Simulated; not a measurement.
# AlNH (quartet): correlated methods under varied settings at distance N2–H3 = 2.249 Å

Aim: run AlNH (quartet) at one geometry under a spread of methods and options, and see what each costs and gives.

Program: an electronic-structure code, Gaussian basis. Level of theory: the settings change from run to run. These are calculated values, not measurements.

20 further runs of the same task are left out: 6 for a known fault of the program, 12 that didn't finish, 2 set aside as unsound or not needed.

**1. What is computed**

The geometry derives from a PBE0/def2-TZVP stationary point (not a proven minimum). One bond is set to the value named and the two fragments are kept rigid.

3 atoms, charge 0, spin multiplicity 4.

Atoms are counted from 1 here; the program's logs count them from 0.

Bond lengths: Al1–N2 1.909 Å.

**2. MRCISD+Q(5,8)/6-31G**

in.yaml

```yaml
crystal:
  periodic: [false, false, false]
  atoms:
    - {symbol: Al, position_ang: [0.000000, -0.004917, 0.701378]}
    - {symbol: N, position_ang: [0.000000, 0.147844, -1.201471]}
    - {symbol: H, position_ang: [0.000000, -1.922851, -2.079096]}
basis:
  gaussian: {orbitals: 6-31G}
magnetization: {spin_polarized: false, initial_magnetization: 3}
hamiltonian: {pseudopotentials: {relativity: none}}
correlation: {method: fic_mrcisd_q, electrons: all, active_space: {window: {electrons: 5, orbitals: 8}}}
```

Started as:

```bash
dft run in.yaml --threads 1 --pin off --events-out ev --progress --plain --max-ram 2393MiB
```

Output (excerpt; [...] marks lines left out):

```text
Functional definition: HF
  name "HF"
  cite "Fock, Z. Phys. 61, 126 (1930) doi:10.1007/BF01340294"
  parent pbe
[...]
302 factors; integrals over basis functions are off by at most 2.0e-4 eV
[...]
mean field -8074.57033246 eV, -296.7349865775 hartree, gradient 1.5e-6 eV, S^2 3.750000; 17 other end points of the search recorded, 0 dependent functions left out
reference -8074.57033246 eV, -296.7349865775 hartree; 12, 9 occupied and 12, 15 virtual orbitals, 302 factors
state -8075.69066783 eV, -296.7761581429 hartree
contracted CI cycle   1: correlation 0.00000000 eV, 0.0000000000 hartree, residual 1.05e1 eV
contracted CI cycle   2: correlation -1.54739106 eV, -0.0568655727 hartree, residual 3.17e0 eV
contracted CI cycle   3: correlation -1.77073428 eV, -0.0650732845 hartree, residual 1.48e0 eV
contracted CI cycle   4: correlation -1.81958924 eV, -0.0668686712 hartree, residual 7.45e-1 eV
contracted CI cycle   5: correlation -1.83230731 eV, -0.0673360515 hartree, residual 3.79e-1 eV
contracted CI cycle   6: correlation -1.83532858 eV, -0.0674470812 hartree, residual 1.83e-1 eV
contracted CI cycle   7: correlation -1.83603244 eV, -0.0674729478 hartree, residual 8.72e-2 eV
contracted CI cycle   8: correlation -1.83620286 eV, -0.0674792104 hartree, residual 4.52e-2 eV
contracted CI cycle   9: correlation -1.83624374 eV, -0.0674807127 hartree, residual 2.07e-2 eV
[...]
state -8075.69066783 eV, -296.7761581429 hartree; corrected -8077.65415518 eV, -296.8483149723 hartree
state -8075.36769565 eV, -296.7642891343 hartree
contracted CI cycle   1: correlation 0.00000000 eV, 0.0000000000 hartree, residual 1.28e1 eV
contracted CI cycle   2: correlation -2.04683244 eV, -0.0752197049 hartree, residual 2.12e0 eV
contracted CI cycle   3: correlation -2.14110181 eV, -0.0786840401 hartree, residual 7.54e-1 eV
contracted CI cycle   4: correlation -2.15498128 eV, -0.0791941015 hartree, residual 2.78e-1 eV
contracted CI cycle   5: correlation -2.15708554 eV, -0.0792714313 hartree, residual 1.44e-1 eV
contracted CI cycle   6: correlation -2.15774109 eV, -0.0792955225 hartree, residual 7.58e-2 eV
contracted CI cycle   7: correlation -2.15799328 eV, -0.0793047905 hartree, residual 5.77e-2 eV
contracted CI cycle   8: correlation -2.15812316 eV, -0.0793095633 hartree, residual 4.17e-2 eV
contracted CI cycle   9: correlation -2.15817597 eV, -0.0793115041 hartree, residual 2.07e-2 eV
contracted CI cycle  10: correlation -2.15818618 eV, -0.0793118794 hartree, residual 8.26e-3 eV
contracted CI cycle  11: correlation -2.15818766 eV, -0.0793119337 hartree, residual 3.16e-3 eV
contracted CI cycle  12: correlation -2.15818793 eV, -0.0793119437 hartree, residual 1.60e-3 eV
state -8075.36769565 eV, -296.7642891343 hartree; corrected -8077.62289077 eV, -296.8471660264 hartree
state -8075.69066783 eV, -296.7761581429 hartree; corrected -8077.65415518 eV, -296.8483149723 hartree
[...]
the orbitals are reached from a further start. From the first start the search ends at -8075.36766872 eV, -296.7642881448 hartree
Total energy: -8077.65415518 eV, -296.8483149723 hartree
```

Run time: 7.5 s. Hardware: 1 thread of Arm Neoverse V2, shared host.

From the report: 300 determinants; active occupations 1.97, 1.00, 0.99, 0.99, 0.03, 0.01, 0.01, 0.00.

**3. MRCISD+Q(9,7)/STO-3G**

in.yaml

```yaml
crystal:
  periodic: [false, false, false]
  atoms:
    - {symbol: Al, position_ang: [0.000000, -0.004917, 0.701378]}
    - {symbol: N, position_ang: [0.000000, 0.147844, -1.201471]}
    - {symbol: H, position_ang: [0.000000, -1.922851, -2.079096]}
basis:
  gaussian: {orbitals: STO-3G}
magnetization: {spin_polarized: false, initial_magnetization: 3}
correlation: {method: fic_mrcisd_q, electrons: outside_noble_gas, active_space: {window: {electrons: 9, orbitals: 7}}}
scf: {lower_state_search: light}
```

Same command.

Output (excerpt; [...] marks lines left out):

```text
Functional definition: HF
  name "HF"
  cite "Fock, Z. Phys. 61, 126 (1930) doi:10.1007/BF01340294"
  parent pbe
[...]
170 factors; integrals over basis functions are off by at most 3.3e-5 eV
[...]
mean field -7976.41643811 eV, -293.1278974913 hartree, gradient 1.4e-6 eV, S^2 3.750000; 15 other end points of the search recorded, 0 dependent functions left out
reference -7976.41643811 eV, -293.1278974913 hartree; 12, 9 occupied and 3, 6 virtual orbitals, 170 factors
state -7976.98552074 eV, -293.1488108922 hartree
contracted CI cycle   1: correlation 0.00000000 eV, 0.0000000000 hartree, residual 4.25e0 eV
contracted CI cycle   2: correlation -0.76396981 eV, -0.0280753727 hartree, residual 1.64e0 eV
contracted CI cycle   3: correlation -0.86042726 eV, -0.0316201186 hartree, residual 3.91e-1 eV
contracted CI cycle   4: correlation -0.86743812 eV, -0.0318777631 hartree, residual 1.44e-1 eV
[...]
state -7976.81609846 eV, -293.1425847384 hartree
contracted CI cycle   1: correlation 0.00000000 eV, 0.0000000000 hartree, residual 5.37e0 eV
contracted CI cycle   2: correlation -0.90455170 eV, -0.0332416618 hartree, residual 1.55e0 eV
contracted CI cycle   3: correlation -0.99742737 eV, -0.0366547797 hartree, residual 4.22e-1 eV
contracted CI cycle   4: correlation -1.00327642 eV, -0.0368697286 hartree, residual 1.31e-1 eV
contracted CI cycle   5: correlation -1.00393243 eV, -0.0368938364 hartree, residual 4.05e-2 eV
contracted CI cycle   6: correlation -1.00399106 eV, -0.0368959910 hartree, residual 1.04e-2 eV
contracted CI cycle   7: correlation -1.00399432 eV, -0.0368961108 hartree, residual 2.34e-3 eV
contracted CI cycle   8: correlation -1.00399451 eV, -0.0368961176 hartree, residual 6.75e-4 eV
state -7976.81609846 eV, -293.1425847384 hartree; corrected -7977.86431376 eV, -293.1811059400 hartree
state -7976.98552074 eV, -293.1488108922 hartree; corrected -7977.89567028 eV, -293.1822582711 hartree
Total energy: -7977.89567028 eV, -293.1822582711 hartree
```

Run time: 1.1 s. Hardware: 1 thread of Arm Neoverse V2, shared host.

From the report: 135 determinants; active occupations 2.00, 2.00, 1.97, 1.00, 1.00, 1.00, 0.04.

**4. BCCD(T) on ROHF/6-31G**

in.yaml

```yaml
crystal:
  periodic: [false, false, false]
  atoms:
    - {symbol: Al, position_ang: [0.000000, -0.004917, 0.701378]}
    - {symbol: N, position_ang: [0.000000, 0.147844, -1.201471]}
    - {symbol: H, position_ang: [0.000000, -1.922851, -2.079096]}
basis:
  gaussian: {orbitals: 6-31G}
magnetization: {spin_polarized: false, initial_magnetization: 3}
correlation: {method: bccd_t, electrons: outside_noble_gas}
scf: {lower_state_search: off}
```

The command is unchanged.

Output (excerpt; [...] marks lines left out):

```text
Functional definition: HF
  name "HF"
  cite "Fock, Z. Phys. 61, 126 (1930) doi:10.1007/BF01340294"
  parent pbe
[...]
302 factors; integrals over basis functions are off by at most 2.0e-4 eV
[...]
mean field -8074.57033246 eV, -296.7349865775 hartree, gradient 1.5e-6 eV, S^2 3.750000; 0 other end points of the search recorded, 0 dependent functions left out
6 core orbitals not correlated: weight in the atoms' cores, before any rotation towards them, 1.000 or more for the frozen orbitals, at most 0.000 for the correlated occupied ones
reference -8074.57033246 eV, -296.7349865775 hartree; 6, 3 occupied and 12, 15 virtual orbitals, 302 factors
second order -2.17462300 eV of doubles, -0.04314676 eV of singles
cycle   1  -2.62199327 eV  change   -4.0e-1 eV  update   7.8e-2
[...]
cycle  32  -2.97408320 eV  change    7.8e-6 eV  update   5.8e-6
perturbative correction -0.13571555 eV, -0.0049874544 hartree
Total energy: -8077.68013120 eV, -296.8492695735 hartree
Checks for a lower state left out: stability, starts, cluster_reference, orbital_swaps, neighbouring_geometries, increment
```

Wall time 0.72 s (1 thread of Arm Neoverse V2, shared host).

From the report: correlation -3.1098 eV; largest double amplitude 0.07.

**5. CCSD(T)/cc-pVDZ**

in.yaml

```yaml
crystal:
  periodic: [false, false, false]
  atoms:
    - {symbol: Al, position_ang: [0.000000, -0.004917, 0.701378]}
    - {symbol: N, position_ang: [0.000000, 0.147844, -1.201471]}
    - {symbol: H, position_ang: [0.000000, -1.922851, -2.079096]}
basis:
  gaussian: {orbitals: cc-pVDZ}
magnetization: {spin_polarized: true, initial_magnetization: 3}
hamiltonian: {xc: {name: PBE0}}
correlation: {method: ccsd_t, electrons: valence}
```

Launched as before.

Output (excerpt; [...] marks lines left out):

```text
Functional definition: PBE0
  name "PBE0"
  cite "Adamo & Barone, J. Chem. Phys. 110, 6158 (1999) doi:10.1063/1.478522"
  cite "Perdew, Burke & Ernzerhof, Phys. Rev. Lett. 77, 3865 (1996) doi:10.1103/PhysRevLett.77.3865"
  parent pbe
[...]
361 factors; integrals over basis functions are off by at most 8.6e-4 eV
[...]
mean field -8091.64917705 eV, -297.3626225396 hartree, gradient 5.0e-6 eV, S^2 3.801456; 4 other end points of the search recorded, 0 dependent functions left out
6 core orbitals not correlated: weight in the atoms' cores, before any rotation towards them, 1.000 or more for the frozen orbitals, at most 0.000 for the correlated occupied ones
reference -8075.24284246 eV, -296.7597008643 hartree; 6, 3 occupied and 25, 28 virtual orbitals, 361 factors
second order -4.51314512 eV of doubles, -0.22984852 eV of singles
cycle   1  -4.88716573 eV  change   -1.4e-1 eV  update   9.4e-2
[...]
cycle  21  -5.21910007 eV  change    4.0e-6 eV  update   5.4e-6
perturbative correction -0.19351730 eV, -0.0071116298 hartree
Total energy: -8080.65545983 eV, -296.9586108838 hartree
```

It took 2.6 s on 1 thread of Arm Neoverse V2, shared host.

From the report: ⟨S²⟩ of the determinant 3.801 (pure quartet: 3.75); correlation -5.4126 eV; T1 0.039; largest double amplitude 0.06. The orbitals are Kohn-Sham ones, so correlation energy and T1 don't compare with those on Hartree-Fock orbitals.

**6. BCCD on UHF/def2-SVPD**

in.yaml, as its differences from that of step 5:

```diff
@@ -7,5 +7,4 @@
 basis:
-  gaussian: {orbitals: cc-pVDZ}
+  gaussian: {orbitals: def2-SVPD}
 magnetization: {spin_polarized: true, initial_magnetization: 3}
-hamiltonian: {xc: {name: PBE0}}
-correlation: {method: ccsd_t, electrons: valence}
+correlation: {method: bccd, electrons: valence}
```

Same command.

Output (excerpt; [...] marks lines left out):

```text
Functional definition: HF
  name "HF"
  cite "Fock, Z. Phys. 61, 126 (1930) doi:10.1007/BF01340294"
  parent pbe
[...]
485 factors; integrals over basis functions are off by at most 6.2e-4 eV
[...]
mean field -8072.49167646 eV, -296.6585973787 hartree, gradient 3.9e-6 eV, S^2 3.899756; 12 other end points of the search recorded, 0 dependent functions left out
determinant -8072.49167646 eV, -296.6585973787 hartree, with singles and doubles -8077.30277215 eV, -296.8354018840 hartree
determinant -8071.87010299 eV, -296.6357549748 hartree, with singles and doubles -8077.01384612 eV, -296.8247840485 hartree
determinant -8069.78273858 eV, -296.5590457474 hartree, with singles and doubles -8073.99218297 eV, -296.7137399757 hartree
determinant -8072.49167646 eV, -296.6585973787 hartree, with singles and doubles -8077.35227471 eV, -296.8372210697 hartree
determinant -8071.87010299 eV, -296.6357549748 hartree, with singles and doubles -8077.04050231 eV, -296.8257636451 hartree
6 core orbitals not correlated: weight in the atoms' cores, before any rotation towards them, 1.000 or more for the frozen orbitals, at most 0.000 for the correlated occupied ones
reference -8072.49167646 eV, -296.6585973787 hartree; 6, 3 occupied and 40, 43 virtual orbitals, 485 factors
second order -3.91649971 eV of doubles, -0.00000000 eV of singles
cycle   1  -4.86955930 eV  change   -9.0e-3 eV  update   3.7e-2
[...]
cycle  22  -4.83516149 eV  change   -8.0e-6 eV  update   2.7e-6
Total energy: -8077.32683795 eV, -296.8362862859 hartree
```

Run time: 7 s. Hardware: 1 thread of Arm Neoverse V2, shared host.

From the report: ⟨S²⟩ of the determinant 3.900 (pure quartet: 3.75); correlation -4.8352 eV; largest double amplitude 0.08.

**7. All runs side by side**

Where basis and cores are those of an earlier FCI/6-31G run (-8077.7367 eV), and the state is the same kind, the miss against it is given.

| level | correlated | functions | energy (eV) | from FCI (meV) | time |
| --- | --- | --- | --- | --- | --- |
| MRCISD+Q(5,8)/6-31G | all | 24 | -8077.6542 |  | 7.5 s |
| MRCISD+Q(9,7)/STO-3G | outside noble gas | 15 | -7977.8957 |  | 1.1 s |
| BCCD(T) on ROHF/6-31G | outside noble gas | 24 | -8077.6801 | 56.6 | 0.72 s |
| CCSD(T)/cc-pVDZ (on PBE0 orbitals) | valence | 37 | -8080.6555 |  | 2.6 s |
| BCCD on UHF/def2-SVPD | valence | 52 | -8077.3268 |  | 7 s |

**8. Results**

| quantity | value |
| --- | --- |
| runs | 5 |
| quickest | BCCD(T) on ROHF/6-31G, 0.72 s |
| slowest | MRCISD+Q(5,8)/6-31G, 7.5 s |

What this shows: Total energies in different bases, with other cores or another treatment of relativity can't be set against each other. MRCISD+Q(5,8)/6-31G took 10 times as long as BCCD(T) on ROHF/6-31G; the jobs differ in more than the method.
